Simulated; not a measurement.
**MgH₂+ (doublet): SPW92, PBE, BLYP, r2SCAN, PBE0 over a scan of the angle H2–Mg1–H3, cc-pVQZ**

Aim: run MgH₂+ (doublet) with these functionals over a scan of the angle H2–Mg1–H3, and hold them against the top wave-function level at the same points.

Program: an electronic-structure code, Gaussian basis. Level of theory: cc-pVQZ, all electrons in the functionals. These are calculated values, not measurements.

To be run: SPW92, PBE, BLYP, r2SCAN, PBE0, at 68.1°; 86.6°; 104.1°; 125.2°; 141.0°; 155.1°; 180.0°.

38 further runs of the same task are left out: 33 that didn't finish, 5 set aside as unsound or not needed.

## (1) The system

The geometry derives from a PBE0/def2-TZVP stationary point (not a proven minimum). One angle is set to the value named; bond lengths are kept.

3 atoms, charge 1, spin multiplicity 2.

Atoms are counted from 1 here; the program's logs count them from 0.

Bond lengths: Mg1–H2 1.795 Å, Mg1–H3 1.795 Å. Angles: H2–Mg1–H3 180.0°.

No dispersion term is added.

The geometry shown and the zero of energy belong to the point 180.0°. The yardstick, UCCSD(T), and other wave-function levels (R restricted, U unrestricted, valence and pair active spaces) come from earlier runs.

## (2) SPW92, 68.1°

in.yaml

```yaml
crystal:
  periodic: [false, false, false]
  atoms:
    - {symbol: Mg, position_ang: [-0.113912, 0.000000, 0.000000]}
    - {symbol: H, position_ang: [1.373416, 0.000000, -1.005106]}
    - {symbol: H, position_ang: [1.373416, 0.000000, 1.005106]}
basis:
  gaussian: {orbitals: cc-pVQZ}
total_charge: 1
magnetization: {spin_polarized: true, initial_magnetization: 1}
hamiltonian: {xc: {name: SPW92}}
```

Run with:

```bash
> dft run in.yaml --threads 1 --pin off --events-out ev --progress --plain --max-ram 2393MiB
```

What it wrote:

```text
Functional definition: SPW92
  name "SPW92"
  cite "Dirac, Proc. Camb. Phil. Soc. 26, 376 (1930) doi:10.1017/S0305004100016108"
  cite "Slater, Phys. Rev. 81, 385 (1951) doi:10.1103/PhysRev.81.385"
  cite "Perdew & Wang, Phys. Rev. B 45, 13244 (1992) doi:10.1103/PhysRevB.45.13244"
  exchange = slater_x
  correlation = pw_c
434 factors; their error is unknown
mean field evaluation 1: about -5438.3391 eV, gradient 1.2e1 eV
mean field evaluation 2: about -5438.3282 eV, gradient 1.1e1 eV
mean field evaluation 4: about -5439.8167 eV, gradient 1.3e-1 eV
mean field evaluation 8: about -5439.8006 eV, gradient 7.2e-3 eV
mean field -5439.80057564 eV, -199.9089839257 hartree, gradient 1.7e-5 eV, S^2 0.763316; 0 other end points of the search recorded, 0 dependent functions left out
reference -5439.80061237 eV, -199.9089852754 hartree; 7, 6 occupied and 112, 113 virtual orbitals, 434 factors
Total energy: -5439.80061237 eV, -199.9089852754 hartree
```

It took 1 s on 1 thread of Arm Neoverse V1, shared host.

From the report: ⟨S²⟩ of the determinant 0.763 (pure doublet: 0.75).

## (3) SPW92, 86.6°

in.yaml

```yaml
crystal:
  periodic: [false, false, false]
  atoms:
    - {symbol: Mg, position_ang: [-0.100057, 0.000000, 0.000000]}
    - {symbol: H, position_ang: [1.206368, 0.000000, -1.231113]}
    - {symbol: H, position_ang: [1.206368, 0.000000, 1.231113]}
basis:
  gaussian: {orbitals: cc-pVQZ}
total_charge: 1
magnetization: {spin_polarized: true, initial_magnetization: 1}
hamiltonian: {xc: {name: SPW92}}
```

Launched as before.

What it wrote (excerpt; [...] marks lines left out):

```text
Functional definition: SPW92
  name "SPW92"
  cite "Dirac, Proc. Camb. Phil. Soc. 26, 376 (1930) doi:10.1017/S0305004100016108"
  cite "Slater, Phys. Rev. 81, 385 (1951) doi:10.1103/PhysRev.81.385"
  cite "Perdew & Wang, Phys. Rev. B 45, 13244 (1992) doi:10.1103/PhysRevB.45.13244"
[...]
434 factors; their error is unknown
[...]
mean field -5439.87675431 eV, -199.9117834401 hartree, gradient 1.6e-5 eV, S^2 0.766195; 0 other end points of the search recorded, 0 dependent functions left out
reference -5439.87679019 eV, -199.9117847587 hartree; 7, 6 occupied and 112, 113 virtual orbitals, 434 factors
Total energy: -5439.87679019 eV, -199.9117847587 hartree
```

It took 1 s on 1 thread of Arm Neoverse V1, shared host.

From the report: ⟨S²⟩ of the determinant 0.766 (pure doublet: 0.75).

## (4) SPW92, 104.1°

in.yaml

```yaml
crystal:
  periodic: [false, false, false]
  atoms:
    - {symbol: Mg, position_ang: [-0.084549, 0.000000, 0.000000]}
    - {symbol: H, position_ang: [1.019390, 0.000000, -1.415522]}
    - {symbol: H, position_ang: [1.019390, 0.000000, 1.415522]}
basis:
  gaussian: {orbitals: cc-pVQZ}
total_charge: 1
magnetization: {spin_polarized: true, initial_magnetization: 1}
hamiltonian: {xc: {name: SPW92}}
```

The command is unchanged.

What it wrote (excerpt; [...] marks lines left out):

```text
Functional definition: SPW92
  name "SPW92"
  cite "Dirac, Proc. Camb. Phil. Soc. 26, 376 (1930) doi:10.1017/S0305004100016108"
  cite "Slater, Phys. Rev. 81, 385 (1951) doi:10.1103/PhysRev.81.385"
  cite "Perdew & Wang, Phys. Rev. B 45, 13244 (1992) doi:10.1103/PhysRevB.45.13244"
[...]
434 factors; their error is unknown
[...]
mean field -5439.91434364 eV, -199.9131648224 hartree, gradient 6.3e-6 eV, S^2 0.766660; 0 other end points of the search recorded, 0 dependent functions left out
reference -5439.91437926 eV, -199.9131661315 hartree; 7, 6 occupied and 112, 113 virtual orbitals, 434 factors
Total energy: -5439.91437926 eV, -199.9131661315 hartree
```

Run time: 1.1 s. Hardware: 1 thread of Arm Neoverse V1, shared host.

From the report: ⟨S²⟩ of the determinant 0.767 (pure doublet: 0.75).

## (5) SPW92, 125.2°

in.yaml

```yaml
crystal:
  periodic: [false, false, false]
  atoms:
    - {symbol: Mg, position_ang: [-0.063270, 0.000000, 0.000000]}
    - {symbol: H, position_ang: [0.762834, 0.000000, -1.593717]}
    - {symbol: H, position_ang: [0.762834, 0.000000, 1.593717]}
basis:
  gaussian: {orbitals: cc-pVQZ}
total_charge: 1
magnetization: {spin_polarized: true, initial_magnetization: 1}
hamiltonian: {xc: {name: SPW92}}
```

Launched as before.

What it wrote (excerpt; [...] marks lines left out):

```text
Functional definition: SPW92
  name "SPW92"
  cite "Dirac, Proc. Camb. Phil. Soc. 26, 376 (1930) doi:10.1017/S0305004100016108"
  cite "Slater, Phys. Rev. 81, 385 (1951) doi:10.1103/PhysRev.81.385"
  cite "Perdew & Wang, Phys. Rev. B 45, 13244 (1992) doi:10.1103/PhysRevB.45.13244"
[...]
434 factors; their error is unknown
[...]
mean field -5439.95140273 eV, -199.9145267189 hartree, gradient 2.2e-5 eV, S^2 0.766336; 0 other end points of the search recorded, 0 dependent functions left out
reference -5439.95143868 eV, -199.9145280401 hartree; 7, 6 occupied and 112, 113 virtual orbitals, 434 factors
Total energy: -5439.95143868 eV, -199.9145280401 hartree
```

Wall time 0.99 s (1 thread of Arm Neoverse V1, shared host).

From the report: ⟨S²⟩ of the determinant 0.766 (pure doublet: 0.75).

## (6) SPW92, 141.0°

in.yaml

```yaml
crystal:
  periodic: [false, false, false]
  atoms:
    - {symbol: Mg, position_ang: [-0.045893, 0.000000, 0.000000]}
    - {symbol: H, position_ang: [0.553324, 0.000000, -1.692136]}
    - {symbol: H, position_ang: [0.553324, 0.000000, 1.692136]}
basis:
  gaussian: {orbitals: cc-pVQZ}
total_charge: 1
magnetization: {spin_polarized: true, initial_magnetization: 1}
hamiltonian: {xc: {name: SPW92}}
```

The command is unchanged.

What it wrote (excerpt; [...] marks lines left out):

```text
Functional definition: SPW92
  name "SPW92"
  cite "Dirac, Proc. Camb. Phil. Soc. 26, 376 (1930) doi:10.1017/S0305004100016108"
  cite "Slater, Phys. Rev. 81, 385 (1951) doi:10.1103/PhysRev.81.385"
  cite "Perdew & Wang, Phys. Rev. B 45, 13244 (1992) doi:10.1103/PhysRevB.45.13244"
[...]
434 factors; their error is unknown
[...]
mean field -5439.97545946 eV, -199.9154107873 hartree, gradient 1.6e-5 eV, S^2 0.765971; 0 other end points of the search recorded, 0 dependent functions left out
reference -5439.97549581 eV, -199.9154121231 hartree; 7, 6 occupied and 112, 113 virtual orbitals, 434 factors
Total energy: -5439.97549581 eV, -199.9154121231 hartree
```

It took 0.99 s on 1 thread of Arm Neoverse V1, shared host.

From the report: ⟨S²⟩ of the determinant 0.766 (pure doublet: 0.75).

## (7) SPW92, 155.1°

in.yaml

```yaml
crystal:
  periodic: [false, false, false]
  atoms:
    - {symbol: Mg, position_ang: [-0.029640, 0.000000, 0.000000]}
    - {symbol: H, position_ang: [0.357361, 0.000000, -1.752887]}
    - {symbol: H, position_ang: [0.357361, 0.000000, 1.752887]}
basis:
  gaussian: {orbitals: cc-pVQZ}
total_charge: 1
magnetization: {spin_polarized: true, initial_magnetization: 1}
hamiltonian: {xc: {name: SPW92}}
```

Launched as before.

What it wrote (excerpt; [...] marks lines left out):

```text
Functional definition: SPW92
  name "SPW92"
  cite "Dirac, Proc. Camb. Phil. Soc. 26, 376 (1930) doi:10.1017/S0305004100016108"
  cite "Slater, Phys. Rev. 81, 385 (1951) doi:10.1103/PhysRev.81.385"
  cite "Perdew & Wang, Phys. Rev. B 45, 13244 (1992) doi:10.1103/PhysRevB.45.13244"
[...]
434 factors; their error is unknown
[...]
mean field -5439.99248339 eV, -199.9160364051 hartree, gradient 8.8e-6 eV, S^2 0.765699; 0 other end points of the search recorded, 0 dependent functions left out
reference -5439.99251967 eV, -199.9160377385 hartree; 7, 6 occupied and 112, 113 virtual orbitals, 434 factors
Total energy: -5439.99251967 eV, -199.9160377385 hartree
```

It took 0.99 s on 1 thread of Arm Neoverse V1, shared host.

From the report: ⟨S²⟩ of the determinant 0.766 (pure doublet: 0.75).

## (8) SPW92, 180.0°

in.yaml

```yaml
crystal:
  periodic: [false, false, false]
  atoms:
    - {symbol: Mg, position_ang: [0.000000, 0.000000, 0.000000]}
    - {symbol: H, position_ang: [0.000000, 0.000000, -1.795100]}
    - {symbol: H, position_ang: [0.000000, 0.000000, 1.795100]}
basis:
  gaussian: {orbitals: cc-pVQZ}
total_charge: 1
magnetization: {spin_polarized: true, initial_magnetization: 1}
hamiltonian: {xc: {name: SPW92}}
```

Launched as before.

What it wrote (excerpt; [...] marks lines left out):

```text
Functional definition: SPW92
  name "SPW92"
  cite "Dirac, Proc. Camb. Phil. Soc. 26, 376 (1930) doi:10.1017/S0305004100016108"
  cite "Slater, Phys. Rev. 81, 385 (1951) doi:10.1103/PhysRev.81.385"
  cite "Perdew & Wang, Phys. Rev. B 45, 13244 (1992) doi:10.1103/PhysRevB.45.13244"
[...]
434 factors; their error is unknown
[...]
mean field -5440.00558167 eV, -199.9165177582 hartree, gradient 5.5e-5 eV, S^2 0.765491; 0 other end points of the search recorded, 0 dependent functions left out
reference -5440.00561758 eV, -199.9165190778 hartree; 7, 6 occupied and 112, 113 virtual orbitals, 434 factors
Total energy: -5440.00561758 eV, -199.9165190778 hartree
```

Run time: 0.99 s. Hardware: 1 thread of Arm Neoverse V1, shared host.

From the report: ⟨S²⟩ of the determinant 0.765 (pure doublet: 0.75).

## (9) PBE, 68.1°

in.yaml

```yaml
crystal:
  periodic: [false, false, false]
  atoms:
    - {symbol: Mg, position_ang: [-0.113912, 0.000000, 0.000000]}
    - {symbol: H, position_ang: [1.373416, 0.000000, -1.005106]}
    - {symbol: H, position_ang: [1.373416, 0.000000, 1.005106]}
basis:
  gaussian: {orbitals: cc-pVQZ}
total_charge: 1
magnetization: {spin_polarized: true, initial_magnetization: 1}
hamiltonian: {xc: {name: PBE}}
output: {orbitals: {seedname: orbitals}}
```

Same command.

What it wrote (excerpt; [...] marks lines left out):

```text
Functional definition: PBE
  name "PBE"
  cite "Perdew, Burke & Ernzerhof, Phys. Rev. Lett. 77, 3865 (1996) doi:10.1103/PhysRevLett.77.3865"
  parent pbe
[...]
434 factors; their error is unknown
[...]
mean field -5462.92459973 eV, -200.7587761368 hartree, gradient 4.6e-5 eV, S^2 0.768563; 0 other end points of the search recorded, 0 dependent functions left out
reference -5462.92464110 eV, -200.7587776571 hartree; 7, 6 occupied and 112, 113 virtual orbitals, 434 factors
Total energy: -5462.92464110 eV, -200.7587776571 hartree
```

It took 2 s on 1 thread of Arm Neoverse V1, shared host.

From the report: ⟨S²⟩ of the determinant 0.769 (pure doublet: 0.75).

## (10) PBE, 86.6°

in.yaml

```yaml
crystal:
  periodic: [false, false, false]
  atoms:
    - {symbol: Mg, position_ang: [-0.100057, 0.000000, 0.000000]}
    - {symbol: H, position_ang: [1.206368, 0.000000, -1.231113]}
    - {symbol: H, position_ang: [1.206368, 0.000000, 1.231113]}
basis:
  gaussian: {orbitals: cc-pVQZ}
total_charge: 1
magnetization: {spin_polarized: true, initial_magnetization: 1}
hamiltonian: {xc: {name: PBE}}
output: {orbitals: {seedname: orbitals}}
```

Same command.

What it wrote (excerpt; [...] marks lines left out):

```text
Functional definition: PBE
  name "PBE"
  cite "Perdew, Burke & Ernzerhof, Phys. Rev. Lett. 77, 3865 (1996) doi:10.1103/PhysRevLett.77.3865"
  parent pbe
[...]
434 factors; their error is unknown
[...]
mean field -5463.00464272 eV, -200.7617176625 hartree, gradient 3.0e-5 eV, S^2 0.772679; 0 other end points of the search recorded, 0 dependent functions left out
reference -5463.00468278 eV, -200.7617191347 hartree; 7, 6 occupied and 112, 113 virtual orbitals, 434 factors
Total energy: -5463.00468278 eV, -200.7617191347 hartree
```

Run time: 2 s. Hardware: 1 thread of Arm Neoverse V1, shared host.

From the report: ⟨S²⟩ of the determinant 0.773 (pure doublet: 0.75).

## (11) PBE, 104.1°

in.yaml

```yaml
crystal:
  periodic: [false, false, false]
  atoms:
    - {symbol: Mg, position_ang: [-0.084549, 0.000000, 0.000000]}
    - {symbol: H, position_ang: [1.019390, 0.000000, -1.415522]}
    - {symbol: H, position_ang: [1.019390, 0.000000, 1.415522]}
basis:
  gaussian: {orbitals: cc-pVQZ}
total_charge: 1
magnetization: {spin_polarized: true, initial_magnetization: 1}
hamiltonian: {xc: {name: PBE}}
output: {orbitals: {seedname: orbitals}}
```

Launched as before.

What it wrote (excerpt; [...] marks lines left out):

```text
Functional definition: PBE
  name "PBE"
  cite "Perdew, Burke & Ernzerhof, Phys. Rev. Lett. 77, 3865 (1996) doi:10.1103/PhysRevLett.77.3865"
  parent pbe
[...]
434 factors; their error is unknown
[...]
mean field -5463.04573629 eV, -200.7632278234 hartree, gradient 1.1e-5 eV, S^2 0.773291; 0 other end points of the search recorded, 0 dependent functions left out
reference -5463.04577607 eV, -200.7632292850 hartree; 7, 6 occupied and 112, 113 virtual orbitals, 434 factors
Total energy: -5463.04577607 eV, -200.7632292850 hartree
```

It took 2.1 s on 1 thread of Arm Neoverse V1, shared host.

From the report: ⟨S²⟩ of the determinant 0.773 (pure doublet: 0.75).

## (12) PBE, 125.2°

in.yaml

```yaml
crystal:
  periodic: [false, false, false]
  atoms:
    - {symbol: Mg, position_ang: [-0.063270, 0.000000, 0.000000]}
    - {symbol: H, position_ang: [0.762834, 0.000000, -1.593717]}
    - {symbol: H, position_ang: [0.762834, 0.000000, 1.593717]}
basis:
  gaussian: {orbitals: cc-pVQZ}
total_charge: 1
magnetization: {spin_polarized: true, initial_magnetization: 1}
hamiltonian: {xc: {name: PBE}}
output: {orbitals: {seedname: orbitals}}
```

Launched as before.

What it wrote (excerpt; [...] marks lines left out):

```text
Functional definition: PBE
  name "PBE"
  cite "Perdew, Burke & Ernzerhof, Phys. Rev. Lett. 77, 3865 (1996) doi:10.1103/PhysRevLett.77.3865"
  parent pbe
[...]
434 factors; their error is unknown
[...]
mean field -5463.08736690 eV, -200.7647577198 hartree, gradient 2.1e-5 eV, S^2 0.772528; 0 other end points of the search recorded, 0 dependent functions left out
reference -5463.08740685 eV, -200.7647591880 hartree; 7, 6 occupied and 112, 113 virtual orbitals, 434 factors
Total energy: -5463.08740685 eV, -200.7647591880 hartree
```

Wall time 2 s (1 thread of Arm Neoverse V1, shared host).

From the report: ⟨S²⟩ of the determinant 0.773 (pure doublet: 0.75).

## (13) PBE, 141.0°

in.yaml

```yaml
crystal:
  periodic: [false, false, false]
  atoms:
    - {symbol: Mg, position_ang: [-0.045893, 0.000000, 0.000000]}
    - {symbol: H, position_ang: [0.553324, 0.000000, -1.692136]}
    - {symbol: H, position_ang: [0.553324, 0.000000, 1.692136]}
basis:
  gaussian: {orbitals: cc-pVQZ}
total_charge: 1
magnetization: {spin_polarized: true, initial_magnetization: 1}
hamiltonian: {xc: {name: PBE}}
output: {orbitals: {seedname: orbitals}}
```

Launched as before.

What it wrote (excerpt; [...] marks lines left out):

```text
Functional definition: PBE
  name "PBE"
  cite "Perdew, Burke & Ernzerhof, Phys. Rev. Lett. 77, 3865 (1996) doi:10.1103/PhysRevLett.77.3865"
  parent pbe
[...]
434 factors; their error is unknown
[...]
mean field -5463.11443341 eV, -200.7657523957 hartree, gradient 1.3e-5 eV, S^2 0.771709; 0 other end points of the search recorded, 0 dependent functions left out
reference -5463.11447353 eV, -200.7657538702 hartree; 7, 6 occupied and 112, 113 virtual orbitals, 434 factors
Total energy: -5463.11447353 eV, -200.7657538702 hartree
```

Run time: 2 s. Hardware: 1 thread of Arm Neoverse V1, shared host.

From the report: ⟨S²⟩ of the determinant 0.772 (pure doublet: 0.75).

## (14) PBE, 155.1°

in.yaml

```yaml
crystal:
  periodic: [false, false, false]
  atoms:
    - {symbol: Mg, position_ang: [-0.029640, 0.000000, 0.000000]}
    - {symbol: H, position_ang: [0.357361, 0.000000, -1.752887]}
    - {symbol: H, position_ang: [0.357361, 0.000000, 1.752887]}
basis:
  gaussian: {orbitals: cc-pVQZ}
total_charge: 1
magnetization: {spin_polarized: true, initial_magnetization: 1}
hamiltonian: {xc: {name: PBE}}
output: {orbitals: {seedname: orbitals}}
```

The command is unchanged.

What it wrote (excerpt; [...] marks lines left out):

```text
Functional definition: PBE
  name "PBE"
  cite "Perdew, Burke & Ernzerhof, Phys. Rev. Lett. 77, 3865 (1996) doi:10.1103/PhysRevLett.77.3865"
  parent pbe
[...]
434 factors; their error is unknown
[...]
mean field -5463.13330691 eV, -200.7664459844 hartree, gradient 1.9e-5 eV, S^2 0.771086; 0 other end points of the search recorded, 0 dependent functions left out
reference -5463.13334673 eV, -200.7664474474 hartree; 7, 6 occupied and 112, 113 virtual orbitals, 434 factors
Total energy: -5463.13334673 eV, -200.7664474474 hartree
```

Run time: 2.2 s. Hardware: 1 thread of Arm Neoverse V1, shared host.

From the report: ⟨S²⟩ of the determinant 0.771 (pure doublet: 0.75).

## (15) PBE, 180.0°

in.yaml

```yaml
crystal:
  periodic: [false, false, false]
  atoms:
    - {symbol: Mg, position_ang: [0.000000, 0.000000, 0.000000]}
    - {symbol: H, position_ang: [0.000000, 0.000000, -1.795100]}
    - {symbol: H, position_ang: [0.000000, 0.000000, 1.795100]}
basis:
  gaussian: {orbitals: cc-pVQZ}
total_charge: 1
magnetization: {spin_polarized: true, initial_magnetization: 1}
hamiltonian: {xc: {name: PBE}}
output: {orbitals: {seedname: orbitals}}
```

Launched as before.

What it wrote (excerpt; [...] marks lines left out):

```text
Functional definition: PBE
  name "PBE"
  cite "Perdew, Burke & Ernzerhof, Phys. Rev. Lett. 77, 3865 (1996) doi:10.1103/PhysRevLett.77.3865"
  parent pbe
[...]
434 factors; their error is unknown
[...]
mean field -5463.14758224 eV, -200.7669705929 hartree, gradient 3.0e-5 eV, S^2 0.770600; 0 other end points of the search recorded, 0 dependent functions left out
reference -5463.14762136 eV, -200.7669720306 hartree; 7, 6 occupied and 112, 113 virtual orbitals, 434 factors
Total energy: -5463.14762136 eV, -200.7669720306 hartree
```

It took 2 s on 1 thread of Arm Neoverse V1, shared host.

From the report: ⟨S²⟩ of the determinant 0.771 (pure doublet: 0.75).

## (16) BLYP, 68.1°

in.yaml

```yaml
crystal:
  periodic: [false, false, false]
  atoms:
    - {symbol: Mg, position_ang: [-0.113912, 0.000000, 0.000000]}
    - {symbol: H, position_ang: [1.373416, 0.000000, -1.005106]}
    - {symbol: H, position_ang: [1.373416, 0.000000, 1.005106]}
basis:
  gaussian: {orbitals: cc-pVQZ}
total_charge: 1
magnetization: {spin_polarized: true, initial_magnetization: 1}
hamiltonian: {xc: {name: BLYP}}
```

Same command.

What it wrote (excerpt; [...] marks lines left out):

```text
Functional definition: BLYP
  name "BLYP"
  cite "Becke, Phys. Rev. A 38, 3098 (1988) doi:10.1103/PhysRevA.38.3098"
  cite "Lee, Yang & Parr, Phys. Rev. B 37, 785 (1988) doi:10.1103/PhysRevB.37.785"
[...]
434 factors; their error is unknown
[...]
mean field -5466.61640086 eV, -200.8944473260 hartree, gradient 1.5e-5 eV, S^2 0.771456; 0 other end points of the search recorded, 0 dependent functions left out
reference -5466.61667873 eV, -200.8944575373 hartree; 7, 6 occupied and 112, 113 virtual orbitals, 434 factors
Total energy: -5466.61667873 eV, -200.8944575373 hartree
```

Wall time 2.3 s (1 thread of Arm Neoverse V1, shared host).

From the report: ⟨S²⟩ of the determinant 0.771 (pure doublet: 0.75).

## (17) BLYP, 86.6°

in.yaml

```yaml
crystal:
  periodic: [false, false, false]
  atoms:
    - {symbol: Mg, position_ang: [-0.100057, 0.000000, 0.000000]}
    - {symbol: H, position_ang: [1.206368, 0.000000, -1.231113]}
    - {symbol: H, position_ang: [1.206368, 0.000000, 1.231113]}
basis:
  gaussian: {orbitals: cc-pVQZ}
total_charge: 1
magnetization: {spin_polarized: true, initial_magnetization: 1}
hamiltonian: {xc: {name: BLYP}}
```

Same command.

What it wrote (excerpt; [...] marks lines left out):

```text
Functional definition: BLYP
  name "BLYP"
  cite "Becke, Phys. Rev. A 38, 3098 (1988) doi:10.1103/PhysRevA.38.3098"
  cite "Lee, Yang & Parr, Phys. Rev. B 37, 785 (1988) doi:10.1103/PhysRevB.37.785"
[...]
434 factors; their error is unknown
[...]
mean field -5466.73090327 eV, -200.8986552117 hartree, gradient 1.4e-5 eV, S^2 0.774721; 0 other end points of the search recorded, 0 dependent functions left out
reference -5466.73118114 eV, -200.8986654236 hartree; 7, 6 occupied and 112, 113 virtual orbitals, 434 factors
Total energy: -5466.73118114 eV, -200.8986654236 hartree
```

Wall time 2.3 s (1 thread of Arm Neoverse V1, shared host).

From the report: ⟨S²⟩ of the determinant 0.775 (pure doublet: 0.75).

## (18) BLYP, 104.1°

in.yaml

```yaml
crystal:
  periodic: [false, false, false]
  atoms:
    - {symbol: Mg, position_ang: [-0.084549, 0.000000, 0.000000]}
    - {symbol: H, position_ang: [1.019390, 0.000000, -1.415522]}
    - {symbol: H, position_ang: [1.019390, 0.000000, 1.415522]}
basis:
  gaussian: {orbitals: cc-pVQZ}
total_charge: 1
magnetization: {spin_polarized: true, initial_magnetization: 1}
hamiltonian: {xc: {name: BLYP}}
```

Same command.

What it wrote (excerpt; [...] marks lines left out):

```text
Functional definition: BLYP
  name "BLYP"
  cite "Becke, Phys. Rev. A 38, 3098 (1988) doi:10.1103/PhysRevA.38.3098"
  cite "Lee, Yang & Parr, Phys. Rev. B 37, 785 (1988) doi:10.1103/PhysRevB.37.785"
[...]
434 factors; their error is unknown
[...]
mean field -5466.79234269 eV, -200.9009130688 hartree, gradient 1.1e-5 eV, S^2 0.774942; 0 other end points of the search recorded, 0 dependent functions left out
reference -5466.79262151 eV, -200.9009233155 hartree; 7, 6 occupied and 112, 113 virtual orbitals, 434 factors
Total energy: -5466.79262151 eV, -200.9009233155 hartree
```

Wall time 2.4 s (1 thread of Arm Neoverse V1, shared host).

From the report: ⟨S²⟩ of the determinant 0.775 (pure doublet: 0.75).

[end of part 1 of 3]
